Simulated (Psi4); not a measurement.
# PF3 (phosphorus trifluoride) at TPSSh/6-311+G(d,p)

Aim: the energy change on altering one bond length of PF3 (phosphorus trifluoride) at TPSSh/6-311+G**, from 2 runs. The job is set up through a Python script.

Program for the calculation: Psi4 1.11.

1 further run of the same task is left out (set aside as unsound or not needed).

**The experiment to reproduce.**

From NIST CCCBDB, for the gas: dipole moment 1.03 D.

How close the calculation comes is told below.

## 1. Starting point

The species is PF3 (4 atoms), meant as a singlet with charge 0. As SMILES, `FP(F)F`. Geometry: relaxed at PBE0-D4/def2-TZVP.

Bond lengths: F1–P2 1.572 Å, P2–F3 1.572 Å, P2–F4 1.572 Å. Angles: F1–P2–F3 97.6°, F1–P2–F4 97.6°, F3–P2–F4 97.6°.

## 2. Energy and forces at TPSSh/6-311+G(d,p)

File f3p.xyz:

```xyz
4
F3P
F      0.834400    -0.663200     0.874500
P     -0.297500     0.314600     0.392300
F     -1.061900    -0.696500    -0.536900
F      0.525000     1.045200    -0.730000
```

File calc.py:

```python
import psi4

psi4.set_memory('1600 MB')
psi4.set_num_threads(1)
psi4.core.set_output_file('psi4.out', False)

with open('f3p.xyz') as f:
    atoms = ''.join(f.readlines()[2:])
geom = psi4.geometry('0 1\n' + atoms + 'symmetry c1')

psi4.set_options({
    'basis': '6-311+G**',
    'puream': True,
    'e_convergence': 1e-09,
    'd_convergence': 1e-08,
    'scf_type': 'pk',
    'dft_radial_points': 99,
    'dft_spherical_points': 590,
})

E = psi4.gradient("tpssh")
print('gradient / Eh bohr^-1')
print(E.np.round(6))
```

Run with:

```
$ python calc.py
```

psi4.out:

```text
gradient() will perform analytic gradient computation.

   => Loading Basis Set <=

    Name: 6-311+G**
    Role: ORBITAL
    Keyword: BASIS

         ---------------------------------------------------------
                                   SCF
                              RKS Reference
                        1 Threads,   1525 MiB Core
         ---------------------------------------------------------

  ==> Geometry <==

    Molecular point group: c1
    Full point group: C1

    Geometry (in Angstrom), charge = 0, multiplicity = 1:

       Center              X                  Y                   Z               Mass
    ------------   -----------------  -----------------  -----------------  -----------------
         F            0.874899157753    -0.706048605211     0.821117161124    18.998403162730
         P           -0.257000842247     0.271751394789     0.338917161124    30.973761998420
         F           -1.021400842247    -0.739348605211    -0.590282838876    18.998403162730
         F            0.565499157753     1.002351394789    -0.783382838876    18.998403162730

  Running in c1 symmetry.

  Rotational constants: A =      0.25828  B =      0.25827  C =      0.15876 [cm^-1]
  Rotational constants: A =   7743.11269  B =   7742.64727  C =   4759.56530 [MHz]
  Nuclear repulsion =  190.762092500676346

  Charge       = 0
  Multiplicity = 1
  Electrons    = 42
  Nalpha       = 21
  Nbeta        = 21

  ==> Algorithm <==

  SCF Algorithm Type is PK.
  DIIS enabled.
  MOM disabled.
  Fractional occupation disabled.
  Guess Type is SAD.
  Energy threshold   = 1.00e-09
  Density threshold  = 1.00e-08
  Integral threshold = 1.00e-12

  ==> Primary Basis <==

  Basis Set: 6-311+G**
    Blend: 6-311+G**
    Number of shells: 44
    Number of basis functions: 96
    Number of Cartesian functions: 100
    Spherical Harmonics?: true
    Max angular momentum: 2

  ==> DFT Potential <==

   => LibXC <=

    Version 7.1.2

   => Composite Functional: TPSSH <=

    TPSSh Hyb-GGA Exchange-Correlation Functional

    Deriv               =              1
    GGA                 =           TRUE
    Meta                =           TRUE

    Exchange Hybrid     =           TRUE
    MP2 Hybrid          =          FALSE

   => Exchange Functionals <=

    0.9000   Tao, Perdew, Staroverov & Scuseria

   => Exact (HF) Exchange <=

    0.1000               HF

   => Correlation Functionals <=

    1.0000   Tao, Perdew, Staroverov & Scuseria

   => LibXC Density Thresholds  <==

    XC_HYB_MGGA_XC_TPSSH:  1.00E-15

   => Molecular Quadrature <=

    Radial Scheme          =       TREUTLER
    Pruning Scheme         =           NONE
    Nuclear Scheme         =       TREUTLER

    Blocking Scheme        =         OCTREE
    BS radius alpha        =              1
    Pruning alpha          =              1
    Radial Points          =             99
    Spherical Points       =            590
    Total Points           =         228466
    Total Blocks           =           1721
    Max Points             =            256
    Max Functions          =             95
    Weights Tolerance      =       1.00E-15

  ==> Integral Setup <==

  Using in-core PK algorithm.
   Calculation information:
      Number of atoms:                   4
      Number of AO shells:              44
      Number of primitives:             82
      Number of atomic orbitals:       100
      Number of basis functions:        96

      Integral cutoff                 1.00e-12
      Number of threads:                 1

  Performing in-core PK
  Using 21682992 doubles for integral storage.
  We computed 425925 shell quartets total.
  Whereas there are 490545 unique shell quartets.

  ==> DiskJK: Disk-Based J/K Matrices <==

    J tasked:                  Yes
    K tasked:                  Yes
    wK tasked:                  No
    Memory [MiB]:              648
    Schwarz Cutoff:          1E-12

  Cached 33.4% of DFT collocation blocks in 0.380 [GiB].

  Minimum eigenvalue in the overlap matrix is 2.2646132342E-03.
  Reciprocal condition number of the overlap matrix is 3.5827565046E-04.
    Using symmetric orthogonalization.

  ==> Pre-Iterations <==

  SCF Guess: Superposition of Atomic Densities via on-the-fly atomic UHF (no occupation information).

   -------------------------
    Irrep   Nso     Nmo
   -------------------------
     A         96      96
   -------------------------
    Total      96      96
   -------------------------

  ==> Iterations <==

                        Total Energy        Delta E     RMS |[F,P]|

   @RKS iter SAD:  -640.83760055331879   -6.40838e+02   0.00000e+00
   @RKS iter   1:  -640.95632730575494   -1.18727e-01   6.91605e-03 DIIS/ADIIS
   @RKS iter   2:  -640.74962261432063    2.06705e-01   1.08405e-02 DIIS/ADIIS
   @RKS iter   3:  -641.06446408991985   -3.14841e-01   9.64735e-04 DIIS/ADIIS
   @RKS iter   4:  -641.06634156839391   -1.87748e-03   7.43030e-05 DIIS
   @RKS iter   5:  -641.06635606932866   -1.45009e-05   2.21037e-05 DIIS
   @RKS iter   6:  -641.06635744835364   -1.37902e-06   2.69105e-06 DIIS
   @RKS iter   7:  -641.06635746940515   -2.10515e-08   1.03957e-06 DIIS
   @RKS iter   8:  -641.06635747221787   -2.81273e-09   2.95448e-07 DIIS
   @RKS iter   9:  -641.06635747248049   -2.62617e-10   1.81261e-08 DIIS
   @RKS iter  10:  -641.06635747248060   -1.13687e-13   2.72569e-09 DIIS
  Energy and wave function converged.

  ==> Post-Iterations <==

   Electrons on quadrature grid:
      Ntotal   =   42.0000009640 ; deviation = 9.640e-07

    Orbital Energies [Eh]
    ---------------------

    Doubly Occupied:

       1A    -77.085404     2A    -24.646759     3A    -24.646750
       4A    -24.646738     5A     -6.637812     6A     -4.788823
       7A     -4.788823     8A     -4.780450     9A     -1.274641
      10A     -1.222138    11A     -1.222118    12A     -0.665542
      13A     -0.553740    14A     -0.553734    15A     -0.519749
      16A     -0.477825    17A     -0.477818    18A     -0.438321
      19A     -0.438312    20A     -0.424200    21A     -0.321198

    Virtual:

      22A     -0.036740    23A     -0.036736    24A      0.017686
      25A      0.028277    26A      0.054700    27A      0.054701
      28A      0.113127    29A      0.205760    30A      0.205869
      31A      0.205870    32A      0.214586    33A      0.214586
      34A      0.236491    35A      0.271972    36A      0.271975
      37A      0.290268    38A      0.306775    39A      0.319271
      40A      0.319272    41A      0.321969    42A      0.429717
      43A      0.429721    44A      0.602704    45A      0.602708
      46A      0.620187    47A      0.788952    48A      0.899136
      49A      0.899187    50A      1.235092    51A      1.235100
      52A      1.259933    53A      1.294779    54A      1.294792
      55A      1.326079    56A      1.363649    57A      1.367084
      58A      1.367085    59A      1.594223    60A      1.594230
      61A      1.610052    62A      1.883924    63A      1.883930
      64A      1.891376    65A      3.679866    66A      3.714448
      67A      3.714462    68A      3.718217    69A      3.719322
      70A      3.723383    71A      3.723389    72A      3.739396
      73A      3.739407    74A      3.831523    75A      3.831529
      76A      3.856697    77A      3.983500    78A      4.220154
      79A      4.220200    80A      6.172174    81A      6.176851
      82A      6.176859    83A      6.240335    84A      6.270947
      85A      6.270955    86A      6.315369    87A      6.388289
      88A      6.388295    89A      7.070004    90A     13.795575
      91A     13.795601    92A     13.856820    93A     66.944873
      94A     66.944880    95A     66.954426    96A    163.419831

    Final Occupation by Irrep:
              A
    DOCC [    21 ]
    NA   [    21 ]
    NB   [    21 ]

  @RKS Final Energy:  -641.06635747248060

   => Energetics <=

    Nuclear Repulsion Energy =            190.7620925006763457
    One-Electron Energy =               -1268.6974431169487616
    Two-Electron Energy =                 486.3453343141972596
    DFT Exchange-Correlation Energy =     -49.4763411704054050
    Empirical Dispersion Energy =           0.0000000000000000
    VV10 Nonlocal Energy =                  0.0000000000000000
    Total Energy =                       -641.0663574724804903

Computation Completed

Properties will be evaluated at   0.000000,   0.000000,   0.000000 [a0]

Properties computed using the SCF density matrix

 Multipole Moments:

 ------------------------------------------------------------------------------------
     Multipole            Electronic (a.u.)      Nuclear  (a.u.)        Total (a.u.)
 ------------------------------------------------------------------------------------

 L = 1.  Multiply by 2.5417464519 to convert [e a0] to [Debye]
 Dipole X            :         -0.0905800           -0.1588038           -0.2493838
 Dipole Y            :          0.0959324            0.1679184            0.2638508
 Dipole Z            :          0.1196593            0.2094209            0.3290802
 Magnitude           :                                                    0.4900034

 ------------------------------------------------------------------------------------

	total time  =         13 seconds =       0.22 minutes

         ------------------------------------------------------------
                                   SCF GRAD
         ------------------------------------------------------------

  ==> Geometry <==

    Molecular point group: c1
    Full point group: C1

    Geometry (in Angstrom), charge = 0, multiplicity = 1:

       Center              X                  Y                   Z               Mass
    ------------   -----------------  -----------------  -----------------  -----------------
         F            0.874899157753    -0.706048605211     0.821117161124    18.998403162730
         P           -0.257000842247     0.271751394789     0.338917161124    30.973761998420
         F           -1.021400842247    -0.739348605211    -0.590282838876    18.998403162730
         F            0.565499157753     1.002351394789    -0.783382838876    18.998403162730

  Nuclear repulsion =  190.762092500676346

  ==> Basis Set <==

  Basis Set: 6-311+G**
    Blend: 6-311+G**
    Number of shells: 44
    Number of basis functions: 96
    Number of Cartesian functions: 100
    Spherical Harmonics?: true
    Max angular momentum: 2

  ==> DirectJKGrad: Integral-Direct SCF Gradients <==

    Gradient:                    1
    J tasked:                  Yes
    K tasked:                  Yes
    wK tasked:                  No
    Integrals threads:           1
    Schwarz Cutoff:          1E-12

  ==> DFT Potential <==

   => LibXC <=

    Version 7.1.2

   => Composite Functional: TPSSH <=

    TPSSh Hyb-GGA Exchange-Correlation Functional

    Deriv               =              1
    GGA                 =           TRUE
    Meta                =           TRUE

    Exchange Hybrid     =           TRUE
    MP2 Hybrid          =          FALSE

   => Exchange Functionals <=

    0.9000   Tao, Perdew, Staroverov & Scuseria

   => Exact (HF) Exchange <=

    0.1000               HF

   => Correlation Functionals <=

    1.0000   Tao, Perdew, Staroverov & Scuseria

   => LibXC Density Thresholds  <==

    XC_HYB_MGGA_XC_TPSSH:  1.00E-15

   => Molecular Quadrature <=

    Radial Scheme          =       TREUTLER
    Pruning Scheme         =           NONE
    Nuclear Scheme         =       TREUTLER

    Blocking Scheme        =         OCTREE
    BS radius alpha        =              1
    Pruning alpha          =              1
    Radial Points          =             99
    Spherical Points       =            590
    Total Points           =         228466
    Total Blocks           =           1721
    Max Points             =            256
    Max Functions          =             95
    Weights Tolerance      =       1.00E-15

  -Total Gradient:
     Atom            X                  Y                   Z
    ------   -----------------  -----------------  -----------------
       1       -0.016267290743     0.013952340639    -0.007512135956
       2        0.016461849196    -0.017357021705    -0.021653415554
       3        0.011518675224     0.014443282005     0.013133941243
       4       -0.011754899786    -0.011114383557     0.016044807647

	total time  =          3 seconds =       0.05 minutes
```

Standard output:

```text
gradient / Eh bohr^-1
[[-0.016267  0.013952 -0.007512]
 [ 0.016462 -0.017357 -0.021653]
 [ 0.011519  0.014443  0.013134]
 [-0.011755 -0.011114  0.016045]]
```

Run time: 17 s. Hardware: 1 thread of Intel Xeon 6975P-C (Granite Rapids), shared host; peak memory 0.77 GiB.

[end of part 1 of 2]
